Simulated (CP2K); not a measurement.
# PN (phosphorus nitride): PBE0/aug-cc-pVTZ

What is the vertical ionisation energy of PN (phosphorus nitride) at PBE0/aug-cc-pVTZ? 

Program for the calculation: CP2K 2026.2.

**What was measured.**

From NIST CCCBDB, for the gas: dipole moment 2.75 D.

How close the calculation comes is told below.

## Step 1: Starting point

PN has 2 atoms, charge 0, and is taken as a singlet. As SMILES, `N#P`. The bond length is the measured one.

Bond lengths: N1–P2 1.491 Å.

## Step 2: A single-point energy at PBE0/aug-cc-pVTZ

Input file run.inp:

```
&GLOBAL
  PROJECT_NAME run
  RUN_TYPE ENERGY
  PRINT_LEVEL MEDIUM
&END GLOBAL

&FORCE_EVAL
  METHOD QS
  &DFT
    BASIS_SET_FILE_NAME ./aug_cc_pvtz.basis
    POTENTIAL_FILE_NAME POTENTIAL
    CHARGE 0
    MULTIPLICITY 1
    &QS
      METHOD GAPW
      EPS_DEFAULT 1.0E-10
    &END QS
    &MGRID
      CUTOFF 280
      REL_CUTOFF 50
      NGRIDS 4
    &END MGRID
    &POISSON
      PERIODIC NONE
      POISSON_SOLVER MULTIPOLE
    &END POISSON
    &SCF
      SCF_GUESS ATOMIC
      EPS_SCF 1.0E-07
      MAX_SCF 150
      ADDED_MOS 10
      &DIAGONALIZATION
        ALGORITHM STANDARD
      &END DIAGONALIZATION
      &MIXING
        METHOD DIRECT_P_MIXING
        ALPHA 0.4
      &END MIXING
    &END SCF
    &XC
      &XC_FUNCTIONAL
        &HYB_GGA_XC_PBEH
        &END HYB_GGA_XC_PBEH
      &END XC_FUNCTIONAL
      &HF
        FRACTION 0.25
        &SCREENING
          EPS_SCHWARZ 1.0E-10
          SCREEN_ON_INITIAL_P F
        &END SCREENING
        &INTERACTION_POTENTIAL
          POTENTIAL_TYPE COULOMB
        &END INTERACTION_POTENTIAL
        &MEMORY
          MAX_MEMORY 1050
        &END MEMORY
      &END HF
    &END XC
    &PRINT
      &MOMENTS
        PERIODIC F
        REFERENCE COM
        MAX_MOMENT 1
      &END MOMENTS
      &MO ON
        ENERGIES T
        OCCUPATION_NUMBERS T
        NDIGITS 6
        &EACH
          QS_SCF 0
        &END EACH
        ADD_LAST NUMERIC
      &END MO
      &LOWDIN ON
      &END LOWDIN
      &HIRSHFELD OFF
      &END HIRSHFELD
    &END PRINT
  &END DFT
  &SUBSYS
    &CELL
      ABC [angstrom] 8.6 8.6 10.1
      PERIODIC NONE
    &END CELL
    &COORD
      N      4.300000     4.300000     4.304567
      P      4.300000     4.300000     5.795433
    &END COORD
    &KIND N
      BASIS_SET aug-cc-pVTZ
      POTENTIAL ALL
      LEBEDEV_GRID 194
      RADIAL_GRID 100
    &END KIND
    &KIND P
      BASIS_SET aug-cc-pVTZ
      POTENTIAL ALL
      LEBEDEV_GRID 194
      RADIAL_GRID 100
    &END KIND
  &END SUBSYS
&END FORCE_EVAL
```

Launch:

```sh
OMP_NUM_THREADS=1 cp2k.psmp run.inp > run.out
```

The log of the run:

```text
CP2K| version string:                                       CP2K version 2026.2
[...]
 GLOBAL| Method name                                                        CP2K
[...]
 GLOBAL| Run type                                                         ENERGY
[...]
 DFT| Spin restricted Kohn-Sham (RKS) calculation                            RKS
 DFT| Multiplicity                                                             1
[...]
 DFT| Charge                                                                   0
[...]
 FUNCTIONAL| HYB_GGA_XC_PBEH:
[...]
 QS| Method:                                                                GAPW
[...]
 QS| Density cutoff [a.u.]:                                                140.0
[...]
 QS| Relative density cutoff [a.u.]:                                        25.0
[...]
                             - Atoms:                                          2
[...]
                             - Spherical basis functions:                     96
[...]
 Number of electrons:                                                         22
[...]
     1 P_Mix/Diag. 0.40E+00   19.1     0.90300636      -395.9988092701 -3.96E+02
[...]
    18 DIIS/Diag.  0.99E-07    1.3     0.00000002      -395.8999522337 -3.98E-13
  *** SCF run converged in    18 steps ***
[...]
  Overlap energy of the core charge distribution:               0.00000202141937
  Self energy of the core charge distribution:               -195.40731662486505
  Core Hamiltonian energy:                                   -201.38509171001925
  Hartree energy:                                              32.47303721149931
  Exchange-correlation energy:                                 -3.98767815734676
  Hartree-Fock Exchange energy:                                -7.27382900162123
[...]
                     Mulliken Population Analysis
 #  Atom  Element  Kind  Atomic population                           Net charge
       1     N        1          7.514650                             -0.514650
       2     P        2         14.485350                              0.514650
 # Total charge                             22.000000                 -0.000000
[...]
  Dipole moment [Debye]
    X=  0.1233455E-09 Y=  0.1233617E-09 Z=  0.2830759E+01  Total=      2.8307588
 ENERGY| Total FORCE_EVAL ( QS ) energy [hartree]           -395.899952233689362
[...]
```

Run time: 41 s. Hardware: 1 thread of Arm Neoverse V1, shared host; peak memory 0.59 GiB.

## Step 3: The doublet cation

Input file molecule.xyz:

```xyz
2

N      0.000000     0.000000     0.000000
P      0.000000     0.000000     1.490866
```

Input file job.inp:

```
&GLOBAL
  PROJECT_NAME job
  RUN_TYPE ENERGY
  PRINT_LEVEL MEDIUM
&END GLOBAL

&FORCE_EVAL
  METHOD Quickstep
  &DFT
    BASIS_SET_FILE_NAME ./aug_cc_pvtz.basis
    POTENTIAL_FILE_NAME POTENTIAL
    CHARGE 1
    MULTIPLICITY 2
    SPIN_POLARIZED T
    &QS
      METHOD GAPW
      EPS_DEFAULT 1.0E-10
    &END QS
    &MGRID
      CUTOFF 280
      REL_CUTOFF 50
      NGRIDS 4
    &END MGRID
    &POISSON
      PERIODIC NONE
      POISSON_SOLVER MULTIPOLE
    &END POISSON
    &SCF
      SCF_GUESS ATOMIC
      EPS_SCF 1.0E-07
      MAX_SCF 80
      ADDED_MOS 3
      &DIAGONALIZATION
        ALGORITHM STANDARD
      &END DIAGONALIZATION
      &MIXING
        METHOD DIRECT_P_MIXING
        ALPHA 0.4
      &END MIXING
    &END SCF
    &XC
      &XC_FUNCTIONAL
        &HYB_GGA_XC_PBEH
        &END HYB_GGA_XC_PBEH
      &END XC_FUNCTIONAL
      &HF
        FRACTION 0.25
        &SCREENING
          EPS_SCHWARZ 1.0E-10
          SCREEN_ON_INITIAL_P F
        &END SCREENING
        &INTERACTION_POTENTIAL
          POTENTIAL_TYPE COULOMB
        &END INTERACTION_POTENTIAL
        &MEMORY
          MAX_MEMORY 1050
        &END MEMORY
      &END HF
    &END XC
    &PRINT
      &MOMENTS
        PERIODIC F
        REFERENCE COM
        MAX_MOMENT 1
      &END MOMENTS
      &MO ON
        ENERGIES T
        OCCUPATION_NUMBERS T
        NDIGITS 6
        &EACH
          QS_SCF 0
        &END EACH
        ADD_LAST NUMERIC
      &END MO
      &LOWDIN ON
      &END LOWDIN
      &HIRSHFELD OFF
      &END HIRSHFELD
    &END PRINT
  &END DFT
  &SUBSYS
    &CELL
      ABC [angstrom] 8.6 8.6 10.1
      PERIODIC NONE
    &END CELL
    &TOPOLOGY
      COORD_FILE_NAME molecule.xyz
      COORD_FILE_FORMAT XYZ
      &CENTER_COORDINATES
      &END CENTER_COORDINATES
    &END TOPOLOGY
    &KIND N
      BASIS_SET aug-cc-pVTZ
      POTENTIAL ALL
      LEBEDEV_GRID 194
      RADIAL_GRID 100
    &END KIND
    &KIND P
      BASIS_SET aug-cc-pVTZ
      POTENTIAL ALL
      LEBEDEV_GRID 194
      RADIAL_GRID 100
    &END KIND
  &END SUBSYS
&END FORCE_EVAL
```

Launch:

```sh
OMP_NUM_THREADS=1 cp2k.psmp -i job.inp -o job.out
```

The log of the run:

```text
CP2K| version string:                                       CP2K version 2026.2
[...]
 GLOBAL| Method name                                                        CP2K
[...]
 GLOBAL| Run type                                                         ENERGY
[...]
 DFT| Spin unrestricted (spin-polarized) Kohn-Sham calculation               UKS
 DFT| Multiplicity                                                             2
[...]
 DFT| Charge                                                                   1
[...]
 FUNCTIONAL| HYB_GGA_XC_PBEH:
[...]
 QS| Method:                                                                GAPW
[...]
 QS| Density cutoff [a.u.]:                                                140.0
[...]
 QS| Relative density cutoff [a.u.]:                                        25.0
[...]
                             - Atoms:                                          2
[...]
                             - Spherical basis functions:                     96
[...]
 Number of electrons:                                                         11
[...]
     1 P_Mix/Diag. 0.40E+00   20.1     0.49691395      -385.0539465723 -3.85E+02
[...]
    27 DIIS/Diag.  0.16E-06    2.2     0.00000007      -395.4670112724 -1.71E-13
  *** SCF run converged in    27 steps ***
[...]
  Overlap energy of the core charge distribution:               0.00000202141937
  Self energy of the core charge distribution:               -195.40731662486505
  Core Hamiltonian energy:                                   -201.65909949643691
  Hartree energy:                                              32.94284886173158
  Exchange-correlation energy:                                 -3.75196926181481
  Hartree-Fock Exchange energy:                                -7.20540767135085
[...]
  Ideal and single determinant S**2 :                    0.750000       0.800663
[...]
                     Mulliken Population Analysis
 #  Atom  Element  Kind  Atomic population (alpha,beta) Net charge  Spin moment
       1     N        1         4.069105     3.051805    -0.120910     1.017300
       2     P        2         6.930895     6.948195     1.120910    -0.017300
 # Total charge and spin       11.000000    10.000000     1.000000     1.000000
[...]
  Dipole moment [Debye]
    X= -0.6781067E-09 Y= -0.6781088E-09 Z=  0.1908016E+01  Total=      1.9080161
 ENERGY| Total FORCE_EVAL ( QS ) energy [hartree]           -395.467011272399475
[...]
```

It took 78 s on 1 thread of Arm Neoverse V1, shared host; peak memory 0.7 GiB.

## Step 4: What came out

At PBE0/aug-cc-pVTZ:

```
                                          quantity          value
                          singlet PN: total energy  -395.89995 Eh
                         singlet PN: dipole moment         2.83 D
                           singlet PN: HOMO energy       -9.28 eV
                           singlet PN: LUMO energy       -2.40 eV
                         singlet PN: HOMO–LUMO gap        6.89 eV
                      doublet cation: total energy  -395.46701 Eh
doublet cation: HOMO energy (highest over α and β)      -17.88 eV
 doublet cation: LUMO energy (lowest over α and β)      -14.19 eV
                              doublet cation: ⟨S²⟩          0.801
vertical ionisation energy (to the doublet cation)      11.781 eV
```

What this shows: Removing an electron at fixed nuclei costs 11.78 eV (1137 kJ/mol). −ε(HOMO) before ionisation, 9.28 eV, is 2.50 eV below this ionisation energy. At PBE0/aug-cc-pVTZ: Experiment gives 2.75 D for the dipole moment (NIST CCCBDB), so the computed value is 0.08 D (2.9 %) too high.
